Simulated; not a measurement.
**Equilibrium lattice constant a of some elemental metals**

Method: BLYP (PAW). References are measured values corrected to a static lattice.

Values in Å.

| solid | reference | BLYP | error (%) |
|---|---|---|---|
| fcc Sr | 6.045 | 6.078 | +0.55 |
| bcc Mo | 3.141 | 3.202 | +1.94 |
| bcc Ta | 3.299 | 3.353 | +1.64 |
| bcc V | 3.021 | 3.025 | +0.13 |
| bcc W | 3.16 | 3.220 | +1.90 |
| bcc K | 5.212 | 5.328 | +2.23 |
| bcc Cs | 6.039 | 6.290 | +4.16 |
| bcc Fe | 2.853 | 2.873 | +0.70 |
| fcc Ag | 4.062 | 4.256 | +4.78 |
| fcc Cu | 3.595 | ? | ? |

Question: Estimate the withheld BLYP value.

Answer: The errors of the other rows run from +0.13 % to +4.78 %, with a median of +1.90 %; carried to the reference 3.595 it gives 3.663 Å. The run gives 3.702 Å (+2.98 %); the row was picked among those where that median comes within half of the row's own error. Over these 10 solids the mean error is +2.10 %, the mean absolute error 2.10 % (median 1.92 %), and the worst case fcc Ag at +4.78 %; the value is too high in 10 of 10 cases.

All these references are brought to a static lattice.

Spin–orbit coupling is left out, also for the solids with elements from indium on (bcc Ta, bcc W, bcc Cs); its size isn't shown.

Differences are worked out from the printed values.

Caveats: the program's density-functional and Hartree–Fock values are scalar-relativistic unless marked +SOC, with PAW data made under PBE.

The program's runs of these crystals have no spin polarisation, but for bcc Fe.

Density-functional runs with spin start from parallel moments for bcc Fe.

Not in this set, of the elemental metals with a reference value in our tables and a result at some level: 19 for a reference at room or unstated temperature (hcp Be, hcp Cd, hcp Co, hcp Hf, body-centred tetragonal In and 14 more); 15 for no value at BLYP (not run, a failed fit, an unstable or unbound cell, or a value held back for tests). These can be a level's worst cases. Layered and molecular crystals are counted apart. The metals Ce to Yb are counted apart.

References as tabulated in Mejia-Rodriguez and Trickey (2018), arXiv:1807.09216; Csonka et al. (2009), arXiv:0903.4037.

The program is a quantum-chemistry and plane-wave code.
